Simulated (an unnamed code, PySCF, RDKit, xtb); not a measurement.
# Which structure has the formula C4H11N?, part 3 of 3

Task: start from the formula C4H11N, draw up candidate structures, narrow them down in stages, and characterise the one that lies lowest at 298.15 K.

xtb, the unnamed code and PySCF; isolated molecules. Earlier steps stand in the parts before.

## Step 16: NMR shieldings (GIAO PBE0/pcSseg-1)

An in-house driver calls PySCF's response routines at GIAO PBE0/pcSseg-1; it has no typed input.

The log of the run:

```text
coarse grid: 12232 points
cycle   1  E = -213.4282819504  dE =  2.449e-01  |g| = 4.781e-01  |ddm| = 3.187e+00
cycle   2  E = -213.4115936384  dE =  1.669e-02  |g| = 5.577e-01  |ddm| = 9.049e-01
cycle   3  E = -213.4865029681  dE = -7.491e-02  |g| = 4.300e-02  |ddm| = 4.977e-01
cycle   4  E = -213.4867913187  dE = -2.884e-04  |g| = 2.184e-02  |ddm| = 4.972e-02
cycle   5  E = -213.4868957354  dE = -1.044e-04  |g| = 2.842e-03  |ddm| = 1.893e-02
cycle   6  E = -213.4868973140  dE = -1.579e-06  |g| = 8.739e-04  |ddm| = 3.224e-03
final grid: 114920 points
cycle   7  E = -213.5160184489  dE = -4.676e-05  |g| = 9.300e-03  |ddm| = 3.970e-02
cycle   8  E = -213.5160080621  dE =  1.039e-05  |g| = 1.136e-02  |ddm| = 1.880e-02
cycle   9  E = -213.5160406875  dE = -3.263e-05  |g| = 5.762e-04  |ddm| = 1.037e-02
cycle  10  E = -213.5160407483  dE = -6.085e-08  |g| = 2.395e-04  |ddm| = 7.399e-04
cycle  11  E = -213.5160407613  dE = -1.295e-08  |g| = 2.977e-05  |ddm| = 1.869e-04
cycle  12  E = -213.5160407614  dE = -1.523e-10  |g| = 1.402e-05  |ddm| = 3.487e-05
converged SCF energy = -213.5160407614

GIAO shielding tensors (ppm)
atom      isotropic    diamagn.    paramagn.     s11        s22        s33       span
  0 C      152.099     246.754     -94.655    135.033    136.868    184.398     49.365
  1 C      138.097     239.126    -101.028    125.493    133.931    154.867     29.374
  2 C      152.097     248.505     -96.407    135.037    136.862    184.394     49.357
  3 C      146.873     245.730     -98.857    127.543    129.758    183.318     55.776
  4 N      191.218     313.267    -122.050    155.106    184.329    234.218     79.112
  5 H       29.970      30.145      -0.175     26.506     27.689     35.714      9.208
  6 H       30.300      30.307      -0.007     26.831     27.965     36.102      9.271
  7 H       30.337      30.469      -0.132     26.971     28.167     35.872      8.902
  8 H       30.300      32.171      -1.871     26.832     27.965     36.102      9.271
  9 H       29.970      31.704      -1.734     26.506     27.690     35.714      9.209
 10 H       30.337      32.206      -1.869     26.971     28.168     35.872      8.902
 11 H       29.948      28.396       1.553     26.344     27.372     36.129      9.785
 12 H       30.301      28.905       1.396     27.297     28.117     35.488      8.192
 13 H       30.300      28.853       1.447     27.295     28.118     35.487      8.192
 14 H       31.020      32.678      -1.658     25.057     28.649     39.355     14.298
 15 H       31.020      32.405      -1.385     25.057     28.649     39.355     14.298
```

Isotropic shieldings, averaged over atoms that the bond graph makes equivalent (absolute, not shifts):

| atoms | shielding (ppm) |
| --- | --- |
| C1, C3, C4 | 150.4 |
| C2 | 138.1 |
| N5 | 191.2 |
| H6, H7, H8, H9, H10, H11, H12, H13, H14 | 30.20 |
| H15, H16 | 31.02 |

## Step 17: The cation at the same geometry (PBE0/def2-SVPD)

Contents of input.yaml:

```yaml
crystal:
  periodic: [false, false, false]
  atoms:
    - symbol: C
      position_ang: [-1.345635, 2.240831, 0.073398]
    - symbol: C
      position_ang: [-1.474675, 1.021793, 0.984600]
    - symbol: C
      position_ang: [-0.090412, 0.451599, 1.287438]
    - symbol: C
      position_ang: [-2.167220, 1.423914, 2.293353]
    - symbol: "N"
      position_ang: [-2.220011, 0.000656, 0.250285]
    - symbol: H
      position_ang: [-0.859529, 1.958832, -0.871942]
    - symbol: H
      position_ang: [-0.755948, 3.036793, 0.552822]
    - symbol: H
      position_ang: [-2.337919, 2.657375, -0.166249]
    - symbol: H
      position_ang: [0.540044, 1.189068, 1.806855]
    - symbol: H
      position_ang: [0.409061, 0.151149, 0.354843]
    - symbol: H
      position_ang: [-0.166319, -0.438373, 1.933778]
    - symbol: H
      position_ang: [-1.600236, 2.193725, 2.841283]
    - symbol: H
      position_ang: [-3.173564, 1.826832, 2.093246]
    - symbol: H
      position_ang: [-2.278678, 0.551920, 2.958420]
    - symbol: H
      position_ang: [-2.342673, -0.823673, 0.837801]
    - symbol: H
      position_ang: [-3.159593, 0.340940, 0.047482]
basis:
  gaussian:
    orbitals: def2-SVPD
total_charge: 1
magnetization:
  spin_polarized: true
  initial_magnetization: 1
hamiltonian:
  xc: {name: PBE0}
```

On the command line:

```
$ dft run input.yaml --threads 2 --pin off --max-ram 4350MiB --events-out events.jsonl --progress --plain --runs-dir runs
```

The log of the run, cut to the lines that bear on the results:

```text
Warning: RAYON_NUM_THREADS=2 ignored (pool sized by the plan → 2); use --threads N
[... 2 set-up lines as earlier in the session ...]
[...]
1555 factors; their error is unknown
[...]
mean field -5797.91424251 eV, -213.0694184450 hartree, gradient 7.3e-5 eV, S^2 0.754707; 0 other end points of the search recorded, 0 dependent functions left out
reference -5797.91427405 eV, -213.0694196041 hartree; 21, 20 occupied and 167, 168 virtual orbitals, 1555 factors
Total energy: -5797.91427405 eV, -213.0694196041 hartree
```

Wall time 4.2 s (2 threads of Intel Xeon 6975P-C (Granite Rapids), shared host); peak memory 0.6 GiB.

Difference from the parent: 9.16 eV.

## Step 18: The anion at the same geometry (PBE0/def2-SVPD)

Contents of input.yaml:

```yaml
crystal:
  periodic: [false, false, false]
  atoms:
    - {symbol: C, position_ang: [-1.345635, 2.240831, 0.073398]}
    - {symbol: C, position_ang: [-1.474675, 1.021793, 0.984600]}
    - {symbol: C, position_ang: [-0.090412, 0.451599, 1.287438]}
    - {symbol: C, position_ang: [-2.167220, 1.423914, 2.293353]}
    - {symbol: "N", position_ang: [-2.220011, 0.000656, 0.250285]}
    - {symbol: H, position_ang: [-0.859529, 1.958832, -0.871942]}
    - {symbol: H, position_ang: [-0.755948, 3.036793, 0.552822]}
    - {symbol: H, position_ang: [-2.337919, 2.657375, -0.166249]}
    - {symbol: H, position_ang: [0.540044, 1.189068, 1.806855]}
    - {symbol: H, position_ang: [0.409061, 0.151149, 0.354843]}
    - {symbol: H, position_ang: [-0.166319, -0.438373, 1.933778]}
    - {symbol: H, position_ang: [-1.600236, 2.193725, 2.841283]}
    - {symbol: H, position_ang: [-3.173564, 1.826832, 2.093246]}
    - {symbol: H, position_ang: [-2.278678, 0.551920, 2.958420]}
    - {symbol: H, position_ang: [-2.342673, -0.823673, 0.837801]}
    - {symbol: H, position_ang: [-3.159593, 0.340940, 0.047482]}
basis:
  gaussian: {orbitals: def2-SVPD}
total_charge: -1
magnetization: {spin_polarized: true, initial_magnetization: 1}
hamiltonian: {xc: {name: PBE0}}
scf: {lower_state_search: off}
```

On the command line:

```
$ dft run input.yaml --threads 2 --pin off --max-ram 4350MiB --events-out events.jsonl --progress --plain --runs-dir runs
```

The log of the run, cut to the lines that bear on the results:

```text
Warning: RAYON_NUM_THREADS=2 ignored (pool sized by the plan → 2); use --threads N
[... 2 set-up lines as earlier in the session ...]
[...]
1555 factors; their error is unknown
[...]
mean field -5805.38459779 eV, -213.3439489377 hartree, gradient 5.8e-6 eV, S^2 0.750519; 0 other end points of the search recorded, 0 dependent functions left out
reference -5805.38463638 eV, -213.3439503559 hartree; 22, 21 occupied and 166, 167 virtual orbitals, 1555 factors
Total energy: -5805.38463638 eV, -213.3439503559 hartree
Checks for a lower state left out: stability, starts, cluster_reference, orbital_swaps, neighbouring_geometries, increment
```

It took 3.9 s on 2 threads of Intel Xeon 6975P-C (Granite Rapids), shared host; peak memory 0.56 GiB.

Parent less the species with the added electron: -1.69 eV. The extra electron isn't bound at this geometry, so the number measures the basis, not the molecule.

## Step 19: The triplet at the same geometry (PBE0/def2-SVPD)

input.yaml, as its differences from that of step 18:

```diff
@@ -7,3 +7,3 @@
     - {symbol: C, position_ang: [-2.167220, 1.423914, 2.293353]}
-    - {symbol: "N", position_ang: [-2.220011, 0.000656, 0.250285]}
+    - {symbol: N, position_ang: [-2.220011, 0.000656, 0.250285]}
     - {symbol: H, position_ang: [-0.859529, 1.958832, -0.871942]}
@@ -21,5 +21,3 @@
   gaussian: {orbitals: def2-SVPD}
-total_charge: -1
-magnetization: {spin_polarized: true, initial_magnetization: 1}
+magnetization: {spin_polarized: true, initial_magnetization: 2}
 hamiltonian: {xc: {name: PBE0}}
-scf: {lower_state_search: off}
```

On the command line:

```
$ dft run input.yaml --threads 2 --pin off --max-ram 4350MiB --events-out events.jsonl --progress --plain --runs-dir runs
```

The log of the run, cut to the lines that bear on the results:

```text
Warning: RAYON_NUM_THREADS=2 ignored (pool sized by the plan → 2); use --threads N
[... 2 set-up lines as earlier in the session ...]
[...]
1555 factors; their error is unknown
[...]
mean field -5800.99869413 eV, -213.1827699512 hartree, gradient 5.5e-5 eV, S^2 2.004385; 0 other end points of the search recorded, 0 dependent functions left out
reference -5800.99874002 eV, -213.1827716374 hartree; 22, 20 occupied and 166, 168 virtual orbitals, 1555 factors
Total energy: -5800.99874002 eV, -213.1827716374 hartree
```

It took 5.1 s on 2 threads of Intel Xeon 6975P-C (Granite Rapids), shared host; peak memory 0.59 GiB.

It lies 6.08 eV above the singlet.

## Step 20: What came out

What follows sums up all 3 parts.

| quantity | value |
| --- | --- |
| lowest structure found | CC(C)(C)N, singlet, Cs |
| next finalist | CC[C@H](C)N, singlet, 3.8 kcal/mol higher in G |
| share at equilibrium, among the finalists | 99.7 % |
| funnel | 45 starts, 45 minima at GFN2-xTB, 18 screening runs, 6 relaxed, 4 ranked |
| harmonic wavenumbers, lowest and highest (PBE0-D3(BJ)/def2-SVP) | 220 and 3600 cm⁻¹ |
| rotational constants, same geometry | 0.1542, 0.1533, 0.1501 cm⁻¹ |
| dipole moment (PBE0/def2-SVPD) | 1.23 D |
| HOMO energy (PBE0/def2-SVPD) | -6.92 eV |
| LUMO energy (PBE0/def2-SVPD) | 0.54 eV |
| HOMO–LUMO gap (PBE0/def2-SVPD) | 7.46 eV |
| lowest excitation (TD-B3LYP/def2-SVPD) | 5.97 eV (f = 0.034) |
| lowest triplet excitation, same level, Tamm-Dancoff | 5.76 eV |
| vertical ionisation energy | 9.16 eV |
| vertical electron affinity | -1.69 eV (unbound: the value depends on the basis) |
| vertical triplet less singlet | +6.08 eV |

What this shows: The search ends on `CC(C)(C)N`. The margin of 3.8 kcal/mol over the next finalist is beyond the usual error of the last level; it says nothing of structures that weren't ranked. GFN2-xTB, HF/STO-3G, r2SCAN-D4/def2-SVP, PBE0-D3(BJ)/def2-SVP, HF/def2-SVP and MP2/def2-SVP already put its bonding pattern lowest among the structures in one piece. 7 minima inside the window were never screened. Measured heats of formation are -121 kJ/mol (298.15 K; CRC Handbook of Chemistry and Physics) for c258a and -98.7 kJ/mol (298.15 K; CRC Handbook of Chemistry and Physics) for c089a: a difference of +22.3 kJ/mol, against +23.2 calculated. Lowest found is not proven lowest: the search is finite, and each finalist counts with one conformer. Patterns outside the rules of the enumeration were met only by chance.
